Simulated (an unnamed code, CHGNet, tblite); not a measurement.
## How well does each level of theory give the lattice parameter a of zinc-blende InSb?

Reference value: 6.468 Å (measured, static lattice: zero-point anharmonic expansion removed; as tabulated in Mejia-Rodriguez and Trickey (2018), arXiv:1807.09216).

Q: What do GFN2-xTB, CHGNet-r²SCAN, LDA, PBE, PBE-D3(BJ), r²SCAN+SOC, HSE06 give, and how far is each from the reference?

A: 
```csv
level (code),value (Å),error (%)
GFN2-xTB (tblite),6.787,+4.93
CHGNet-r²SCAN (CHGNet),6.561,+1.44
LDA (unnamed code),6.450,-0.28
PBE (unnamed code),6.635,+2.58
PBE-D3(BJ) (unnamed code),6.545,+1.19
r²SCAN+SOC (unnamed code),6.556,+1.36
HSE06 (unnamed code),6.546,+1.21
```

Of these levels LDA (-0.28 %) comes nearest. Farthest off: GFN2-xTB (+4.93 %). Within 2 %: CHGNet-r²SCAN, LDA, PBE-D3(BJ), r²SCAN+SOC, HSE06. Of the first-principles levels, DFT without exact exchange (LDA, PBE-D3(BJ), r²SCAN+SOC) would do here.

GFN2-xTB: the method was fitted mainly to molecules. GFN2-xTB, LDA, PBE, PBE-D3(BJ) and r²SCAN+SOC: these levels close the gap of the solid, which is a semiconductor. GFN2-xTB: the run uses a supercell at the zone centre in place of a k mesh. Cutoffs and k meshes differ between the levels. The unnamed code's density-functional and Hartree–Fock values are scalar-relativistic unless marked +SOC, with PAW data made under PBE.

Machine-learned potentials (CHGNet-r²SCAN) are trained on DFT data, which may include these solids.

Differences are worked out from the printed values.

The unnamed code is a program for electronic structure.
